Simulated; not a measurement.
With plane-wave PAW PBE+D3(BJ), Mg in the hcp (Mg type) structure (P6_3/mmc) relaxes to a = 3.151 Å, c = 5.048 Å. Mg has 12 nearest neighbours from 3.11 Å (anticuboctahedral).

Electronic character: metallic (no gap).

The bulk modulus is 39.8 GPa. The relaxed-ion elastic constants in GPa are C11 = 68.9, C12 = 27.9, C13 = 22.0, C33 = 79.2, C44 = 21.7. The elastic constants imply a Debye temperature near 411 K.

Measured, for comparison: V (Å³/atom) 22.65 [static lattice; 0 K; as given in K. Lejaeghere, V. Van Speybroeck, G. Van Oost et al., Critical reviews in solid state and materials sciences (2013), arXiv:1204.2733] against 21.70; B₀ (GPa) 38.6 [static lattice; 0 K; as given in K. Lejaeghere, V. Van Speybroeck, G. Van Oost et al., Critical reviews in solid state and materials sciences (2013), arXiv:1204.2733] against 39.8; C11 (GPa) 63.5 [0 K or low temperature; 0 K; as given in arXiv:2305.03577] against 68.9. The calculation is for a static lattice.

The PBE+D3(BJ) relaxation kept the symmetry of its start. The pairwise dispersion correction was not fitted to metals. As this level gives no gap, shear constants depend on the k-mesh and smearing (Fermi–Dirac, 0.1 eV here). Axis ratios of metals converge slowly with the k-mesh, so a and c are less sure than the volume. On the denser mesh and wider smearing of the elastic run this cell carries a stress of 0.5 GPa.

Potentials: the later of the program's two PAW sets.
